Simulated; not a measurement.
Values for one crystal, relaxed and computed with LDA (plane waves, PAW); other levels are named.

Volume per atom: 22.21 Å³
Electronic character: no gap, with almost no states at the Fermi level (zero-gap or semimetallic)
Mechanical stability: stable (all eigenvalues of C positive)
Poisson's ratio: 0.22
Pressure derivative B′: 4.9
Density of states at the Fermi level: 0.00 states/eV per atom (mean over ±0.08 eV)
Bulk modulus (Birch–Murnaghan fit): 71.7 GPa

**Question.** Which compound is it?
A. Ge, diamond
B. Sb, simple cubic
C. C, P1 (Pearson symbol aP8)
D. Te, Pm-3m (Te on 1b)

**Answer.** A, Ge, diamond

Space group Fd-3m (diamond). The cell was relaxed with LDA under the symmetry of its start. The volume moved by -26 % from the start of the relaxation. The measured gap is 0.79 eV (static lattice; measured zero-point renormalisation of 52 meV added back; as given in Anna Miglio, Véronique Brousseau-Couture, Emile Godbout et al., npj Computational Materials (2020), arXiv:2011.12765), which this level misses. Spin–orbit coupling is left out wherever it is not named.

Potentials: the earlier of the program's two PAW sets. The files were generated under PBE; for other functionals the program regenerates the frozen cores, and for LDA and PBEsol the local potential too.
